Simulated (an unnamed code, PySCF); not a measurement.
**How well does each level of theory give the equilibrium lattice constant a of zinc-blende InAs?**

Reference value: 6.047 Å (measured, static lattice: zero-point anharmonic expansion removed; as tabulated in Mejia-Rodriguez and Trickey (2018), arXiv:1807.09216).

```json
[
 {"level (code)": "PBE (unnamed code)", "value (Å)": "6.186"},
 {"level (code)": "PBE-D3(BJ) (unnamed code)", "value (Å)": "6.111"},
 {"level (code)": "PBE0 (unnamed code)", "value (Å)": "…"},
 {"level (code)": "Hartree–Fock (unnamed code)", "value (Å)": "6.175"},
 {"level (code)": "MP2 (PySCF)", "value (Å)": "6.154 ± 0.02"}
]
```

**Question.** Fill in the missing entries.

**Answer.** 
- PBE0 (unnamed code), value (Å): 6.101

Errors against the reference: PBE +2.30 %, PBE-D3(BJ) +1.06 %, PBE0 +0.89 %, Hartree–Fock +2.12 %, MP2 +1.77 %.

Closest of the ranked levels: PBE0 (+0.89 %). Among them PBE (+2.30 %) misses by most. No level tried lands within 0.5 %. All 5 levels lie above the reference.

A ± on a computed value is a rough bar: the spread of its extrapolation, a floor set from checks against published values, or a statistical error. MP2 leaves the In 4d shell out of the correlation, and its bar does not cover that, so its miss is not that of MP2 alone. PBE, PBE-D3(BJ): the gap of the solid is closed in this run. Cutoffs and k meshes differ between the levels. The unnamed code's density-functional and Hartree–Fock values are scalar-relativistic unless marked +SOC, with PAW data made under PBE.

Differences are worked out from the printed values.
